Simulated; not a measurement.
Data sheet: BN (DFT)

BN (zinc blende, space group No. 216), a = b = c = 3.624 Å, α = β = γ = 90.00°; the cell used has 2 atoms.

Space group F-43m (No. 216), zinc blende; conventional cell a = b = c = 3.624 Å, α = β = γ = 90.00°.

Method: PBE in a plane-wave PAW code. Structure relaxed to zero pressure with the same functional. Other levels are named where they apply.

Cell and energy:

* **Volume per atom**: 5.95 Å³
* **Density**: 3.46 g/cm³
* **Formation energy from the elements (no fitted shifts)**: -1.17 eV/atom

Electronic structure:

- Band gap = 4.46 eV (indirect)
- Valence-band maximum = at Γ
- Conduction-band minimum = at X (3 equivalent valleys)
- Smallest direct gap on the standard path = 8.79 eV
- Electron effective mass = 0.30, 0.30, 0.91 mₑ (principal values)
- Hole effective mass, band 1 of 3 at the edge = 0.53 along [100], 4.0 along [110], 1.3 along [111] (mₑ)
- Hole effective mass, band 2 of 3 at the edge = 0.53 along [100], 0.53 along [110], 1.3 along [111] (mₑ)
- Hole effective mass, band 3 of 3 at the edge = 0.50 along [100], 0.28 along [110], 0.24 along [111] (mₑ)

Mechanics:

Bulk modulus (Birch–Murnaghan fit): 371 GPa
Pressure derivative B′: 3.7

Measured values beside these (the calculation is for a static lattice, so differences also hold thermal and zero-point effects unless the basis says static lattice):

| quantity | measured | PBE | basis and source |
|---|---|---|---|
| gap (eV) | 6.20 | 4.46 | room temperature; 300 K; as given in arXiv:1206.3780 |
| a (Å) | 3.593 | 3.624 | static lattice; 0 K; corrected for zero-point motion; as given in Tamar Goldzak, Xiao Wang, Hong-Zhou Ye et al., The Journal of Chemical Physics (2022), arXiv:2208.04865 |
| B₀ (GPa) | 410 | 371 | static lattice; 0 K; 0 K value with the zero-point phonon effect removed; as given in Daniel Mejia-Rodriguez, S. B. Trickey, Physical review. B. (2018), arXiv:1807.09216 |

The cell was relaxed with PBE under the symmetry of its start. The references are the lowest solids computed at this level, not always the standard phases (solids in place of the gases).

Potentials: the earlier of the program's two PAW sets.
